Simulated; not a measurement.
fcc Pt, treated with r²SCAN (PAW).

Run with plane-wave cutoff 600 eV, 28×28×28 k mesh, Fermi–Dirac smearing of width 0.052 eV (set automatically), scalar-relativistic PAW data made under PBE.

Computed at the level's own relaxed cell.

```yaml
crystal:
  lattice:
    - [0.00000, 1.97017, 1.97017]
    - [1.97017, 0.00000, 1.97017]
    - [1.97017, 1.97017, 0.00000]
  atoms:
    - { symbol: Pt, position: [0.00000, 0.00000, 0.00000] }
```

Problem. Give the elastic tensor (Voigt notation, GPa, ions relaxed, in the Cartesian axes of the cell as printed).

Solution. 
```
  329.4   242.5   242.5     0.0     0.0     0.0
  242.5   329.4   242.5     0.0     0.0     0.0
  242.5   242.5   329.4     0.0     0.0     0.0
    0.0     0.0     0.0    58.7     0.0     0.0
    0.0     0.0     0.0     0.0    58.7     0.0
    0.0     0.0     0.0     0.0     0.0    58.7
```

Measured, for comparison: elastic constant C11 358 GPa, elastic constant C12 254 GPa, elastic constant C44 77.4 GPa (0 K, low-temperature values given for 0 K; zero-point effects included; as tabulated in Li et al. (2021), arXiv:2102.01972). Computed less measured: elastic constant C11 -8 %, elastic constant C12 -5 %, elastic constant C44 -24 %.

Spin–orbit coupling is not included.

The computed numbers hold no vibrational or temperature effects.
